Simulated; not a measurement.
BAs (zinc blende): measured values beside static-lattice DFT from the program (plane waves, PAW), each functional on its own relaxed cell.

Basis and source of the measured values:
- a, V: room temperature; as given in M J Lucero, T M Henderson, G E Scuseria, Journal of Physics Condensed Matter (2012), arXiv:1111.4515
- B₀: temperature not stated; as given in PMC11618452 (zinc blende boron arsenide), quoting Tian et al.
- gap: indirect, absorption edge; room temperature; sources disagree; as given in Joon Sang Kang, Man Li, Huan Wu et al., Applied Physics Letters (2019), arXiv:1911.11281

```json
[
 {"quantity": "a (Å)", "measured": "4.777", "PBE": "?"},
 {"quantity": "V (Å³/atom)", "measured": "13.63", "PBE": "?"},
 {"quantity": "B₀ (GPa)", "measured": "142", "PBE": "?"},
 {"quantity": "gap (eV)", "measured": "1.82", "PBE": "?"}
]
```

Q: Fill in the missing entries.

A: 
- a (Å), PBE: 4.809
- V (Å³/atom), PBE: 13.90
- B₀ (GPa), PBE: 131
- gap (eV), PBE: 1.20

Where the basis is not the static lattice, differences also hold thermal and zero-point effects, which the calculations leave out.

The cell was relaxed under the symmetry of its start. Spin–orbit coupling is left out wherever it is not named.

Potentials: the earlier of the program's two PAW sets.

The program is a plane-wave DFT code.
